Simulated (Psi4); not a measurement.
**CH2N2 (cyanamide) at HF/def2-TZVP**

What is the vertical singlet–triplet gap of CH2N2 (cyanamide) at HF/def2-TZVP? 

The results are computed with Psi4 1.11.

2 further runs of the same task are left out: 2 set aside as unsound or not needed.

**Experimental background.**

From NIST CCCBDB, for the gas: dipole moment 4.32 D.

How close the calculation comes is told below.

### Step 1. The molecule

CH2N2: 5 atoms, total charge 0, spin state singlet. SMILES: `N#CN`. The shape is that of a PBE0-D4/def2-TZVP optimisation.

Bond lengths: N1–C2 1.154 Å, C2–N3 1.335 Å, N3–H4 1.009 Å, N3–H5 1.009 Å. Angles: N1–C2–N3 177.4°, C2–N3–H4 115.2°, C2–N3–H5 115.2°, H4–N3–H5 113.6°.

### Step 2. The energy at HF/def2-TZVP

File input.in:

```
memory 1600 MB

molecule {
  N      0.447810    -1.270520     1.345510
  C      0.216740    -0.523780     0.496350
  N     -0.007960     0.313840    -0.518670
  H     -0.900000     0.205110    -0.976640
  H      0.243420     1.275350    -0.346570
  symmetry c1
  no_reorient
  no_com
}

set globals {
  basis def2-TZVP
  reference rhf
  puream true
  e_convergence 1e-09
  d_convergence 1e-08
  scf_type pk
}

energy('hf')
```

Command:

```
$ psi4 -i input.in -o input.out -n 1
```

input.out:

```text
[...]
  Running in c1 symmetry.
[...]
  Nuclear repulsion =   59.596520300164052
[...]
  Multiplicity = 1
[...]
  Nalpha       = 11
  Nbeta        = 11
[...]
    Number of basis functions: 105
[...]
   @RHF iter   1:  -147.84772159186738   -7.77834e-01   4.78801e-03 ADIIS/DIIS
[...]
   @RHF iter  12:  -147.97195237751833   -8.78231e-12   6.92166e-09 DIIS
[...]
    Orbital Energies [Eh]
    ---------------------
    Doubly Occupied:
       1A    -15.629618     2A    -15.560013     3A    -11.303689
       4A     -1.285945     5A     -1.191686     6A     -0.800831
       7A     -0.748380     8A     -0.579170     9A     -0.555094
      10A     -0.465733    11A     -0.416395
[...]
  @RHF Final Energy:  -147.97195237751833
   => Energetics <=
    Nuclear Repulsion Energy =             59.5965203001640518
    One-Electron Energy =                -318.0638336256611183
    Two-Electron Energy =                 110.4953609479787389
    Total Energy =                       -147.9719523775183347
[...]
 Multipole Moments:
 ------------------------------------------------------------------------------------
     Multipole            Electronic (a.u.)      Nuclear  (a.u.)        Total (a.u.)
 ------------------------------------------------------------------------------------
 L = 1.  Multiply by 2.5417464519 to convert [e a0] to [Debye]
 Dipole X            :         -7.7068349            7.0350913           -0.6717435
 Dipole Y            :         17.1708708          -15.7961829            1.3746879
 Dipole Z            :        -15.1808529           14.0647969           -1.1160560
 Magnitude           :                                                    1.8938287
[...]
```

Run time: 4.2 s. Hardware: 1 thread of Intel Xeon Platinum 8375C at 2.90GHz (Ice Lake), shared host; peak memory 0.42 GiB.

### Step 3. The triplet

File job.in:

```
memory 1.6 GB

molecule {
  0 3
  N      0.447810    -1.270520     1.345510
  C      0.216740    -0.523780     0.496350
  N     -0.007960     0.313840    -0.518670
  H     -0.900000     0.205110    -0.976640
  H      0.243420     1.275350    -0.346570
  units angstrom
  symmetry c1
}

set globals {
  reference uhf
  puream true
  e_convergence 1e-09
  d_convergence 1e-08
  scf_type pk
  maxiter 100
}

result, w = energy('hf/def2-TZVP', return_wfn=True)
oeprop(w, 'MAYER_INDICES', 'QUADRUPOLE', 'LOWDIN_CHARGES')
print_variables()
```

Command:

```
$ psi4 -i job.in -o job.out -n 1
```

job.out:

```text
[...]
  Running in c1 symmetry.
[...]
  Nuclear repulsion =   59.596520300164052
[...]
  Multiplicity = 3
[...]
  Nalpha       = 12
  Nbeta        = 10
[...]
    Number of basis functions: 105
[...]
   @UHF iter   1:  -147.59301959580648   -5.23132e-01   4.59726e-03 DIIS/ADIIS
[...]
   @UHF iter  22:  -147.75716606586872   -6.73595e-12   7.89260e-09 DIIS
[...]
   @S^2 Observed:                2.028023834E+00
[...]
    Orbital Energies [Eh]
    ---------------------
    Alpha Occupied:
       1A    -15.655793     2A    -15.567549     3A    -11.283517
       4A     -1.316158     5A     -1.241313     6A     -0.816772
       7A     -0.765210     8A     -0.618949     9A     -0.594908
      10A     -0.582898    11A     -0.484935    12A     -0.197962
    Alpha Virtual:
      13A      0.099254    14A      0.171054    15A      0.200207
      16A      0.218006    17A      0.309957    18A      0.333012
      19A      0.353805    20A      0.398797    21A      0.477799
      22A      0.489465    23A      0.507676    24A      0.533181
      25A      0.595553    26A      0.618344    27A      0.632356
[...]
  @UHF Final Energy:  -147.75716606586872
   => Energetics <=
    Nuclear Repulsion Energy =             59.5965203001640518
    One-Electron Energy =                -317.7588372530821061
    Two-Electron Energy =                 110.4051508870493166
    Total Energy =                       -147.7571660658687165
  UHF NO Occupations:
  HONO-2 :   10  A 1.9949079
  HONO-1 :   11  A 1.0000000
[...]
 Multipole Moments:
 ------------------------------------------------------------------------------------
     Multipole            Electronic (a.u.)      Nuclear  (a.u.)        Total (a.u.)
 ------------------------------------------------------------------------------------
 L = 1.  Multiply by 2.5417464519 to convert [e a0] to [Debye]
 Dipole X            :          0.3788375           -0.9770188           -0.5981813
 Dipole Y            :         -0.9571172            2.1997462            1.2426289
 Dipole Z            :          0.9383090           -1.9634884           -1.0251794
 Magnitude           :                                                    1.7184121
 L = 2.  Multiply by 1.3450342976 to convert [e a0^2] to [Debye ang]
 Quadrupole XX       :        -19.1793194            6.9188388          -12.2604806
 Quadrupole XY       :         10.8732100          -11.3142290           -0.4410191
[...]
```

Run time: 5.7 s. Hardware: 1 thread of Intel Xeon Platinum 8375C at 2.90GHz (Ice Lake), shared host; peak memory 0.42 GiB.

### Step 4. Summary of results

Level: HF/def2-TZVP.

| quantity | value |
| --- | --- |
| singlet: total energy | -147.97195 Eh |
| singlet: dipole moment | 4.81 D |
| singlet: HOMO energy | -11.33 eV |
| singlet: LUMO energy | 2.70 eV |
| singlet: HOMO–LUMO gap | 14.03 eV |
| triplet: total energy | -147.75717 Eh |
| triplet: dipole moment | 4.37 D |
| triplet: HOMO energy (highest over α and β) | -5.39 eV |
| triplet: LUMO energy (lowest over α and β) | -0.01 eV |
| triplet: ⟨S²⟩ | 2.028 |
| vertical energy of the triplet above the singlet | 5.845 eV |

In words: At this shape the triplet lies 5.84 eV (564 kJ/mol) above the singlet. At HF/def2-TZVP: Experiment gives 4.32 D for the dipole moment (NIST CCCBDB), so the computed value is 0.49 D (11 %) too high.
